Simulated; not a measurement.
Data sheet: Pd (DFT)

Pd:
```xyz
1
Lattice="0.0000 1.9375 1.9375 1.9375 0.0000 1.9375 1.9375 1.9375 0.0000" Properties=species:S:1:pos:R:3 pbc="T T T"
Pd     0.0000     0.0000     0.0000
```

Space group Fm-3m (No. 225), fcc (Cu type); conventional cell a = b = c = 3.875 Å, α = β = γ = 90.00°.

Method: plane-wave PAW PBEsol. Structure relaxed to zero pressure with the same functional. Other levels are named where they apply.

**Cell and energy**

* **Volume per atom**: 14.55 Å³
* **Density**: 12.15 g/cm³

**Electronic structure**

- Electronic character = metallic (no gap)
- Density of states at the Fermi level = 2.5 states/eV per atom (mean over ±0.08 eV)

**Mechanics**

- Bulk modulus (Birch–Murnaghan fit) = 204 GPa
- Pressure derivative B′ = 5.4
- Elastic constants (relaxed ions, GPa) = C11 = 249, C12 = 183, C44 = 87.3
- Mechanical stability = stable (all eigenvalues of C positive)
- Hill bulk and shear moduli = 205 and 59.1 GPa
- Young's modulus = 162 GPa
- Poisson's ratio = 0.37
- Debye temperature from the elastic constants = 303 K

Measured values beside these (the calculation is for a static lattice, so differences also hold thermal and zero-point effects unless the basis says static lattice):

| quantity | measured | PBEsol | basis and source |
|---|---|---|---|
| a (Å) | 3.876 | 3.875 | static lattice; 0 K; static lattice: zero-point anharmonic expansion removed; as given in Daniel Mejia-Rodriguez, S. B. Trickey, Physical review. B. (2018), arXiv:1807.09216 |
| B₀ (GPa) | 195 | 204 | static lattice; 0 K; zero-point energy and finite temperature contributions removed; as given in Vázquez-Parga, Fernández-Martínez, Viñes, J. Chem. Theory Comput. (2023), doi:10.1021/acs.jctc.3c00612 |
| C11 (GPa) | 234 | 249 | 0 K or low temperature; 0 K; extrapolated to 0 K; zero-point effects included; as given in Cristiano Malica, Andrea Dal Corso, Journal of Physics Condensed Matter (2021), arXiv:2109.00459 |
| C12 (GPa) | 176 | 183 | 0 K or low temperature; 0 K; extrapolated to 0 K; zero-point effects included; as given in Cristiano Malica, Andrea Dal Corso, Journal of Physics Condensed Matter (2021), arXiv:2109.00459 |
| C44 (GPa) | 71.2 | 87.3 | 0 K or low temperature; 0 K; extrapolated to 0 K; zero-point effects included; as given in Cristiano Malica, Andrea Dal Corso, Journal of Physics Condensed Matter (2021), arXiv:2109.00459 |

The cell was relaxed with PBEsol under the symmetry of its start. No spin polarisation was allowed. As this level gives no gap, shear constants depend on the k-mesh and smearing (Fermi–Dirac, 0.1 eV here). On the denser mesh and wider smearing of the elastic run this cell carries a stress of 0.4 GPa. Scalar-relativistic: spin–orbit coupling is off unless named, which matters more the heavier the elements.

Potentials: the later of the program's two PAW sets.
